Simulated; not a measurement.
Chalcopyrite AgGaS2, treated with BLYP (plane waves, PAW).

Run with plane-wave cutoff 520 eV, 8×8×8 k mesh, Fermi–Dirac smearing 0.01 eV, no spin polarisation, scalar-relativistic PAW data made under PBE.

Computed points:

```json
[
 {"V (Å³/atom)": "22.641", "E − E_lowest (meV/atom)": "6.50", "P (GPa)": "2.290"},
 {"V (Å³/atom)": "23.112", "E − E_lowest (meV/atom)": "1.57", "P (GPa)": "1.082"},
 {"V (Å³/atom)": "23.584", "E − E_lowest (meV/atom)": "0.00", "P (GPa)": "0.007"},
 {"V (Å³/atom)": "24.056", "E − E_lowest (meV/atom)": "1.41", "P (GPa)": "-0.949"},
 {"V (Å³/atom)": "24.527", "E − E_lowest (meV/atom)": "5.48", "P (GPa)": "-1.798"}
]
```

Task: Estimate the bulk modulus from the pressures at 23.112 and 24.056 Å³/atom, and compare it with a fit to all energies.

Result: B = −V dP/dV. Between V = 23.112 and 24.056 Å³/atom, dP/dV = (-0.949 − (1.082))/(24.056 − 23.112) = -2.15 GPa per Å³/atom; at the midpoint 23.584 Å³/atom this gives B ≈ 50.7 GPa. The third-order Birch–Murnaghan fit gives V0 = 23.587 Å³/atom, B0 = 50.6 GPa, B′ = 4.9, which lies within 1 % of that estimate.

Shape and atoms are relaxed at each volume.

Measured, for comparison: bulk modulus 67 GPa (temperature not stated, no zero-point or thermal correction, our sources range from 60.0 to 72.2; as tabulated in Toher et al. (2017), arXiv:1611.05714). Computed (rounded) less measured: bulk modulus not scored (sources differ).

Note: the cell is over a tenth larger than the published one: the level's own overestimate first of all, though another phase or state, or a fault of the published cell, is possible; the bulk modulus comes from volumes at which shape and atoms were relaxed.

The computed numbers hold no vibrational or temperature effects.

The program is a code for electronic structure.
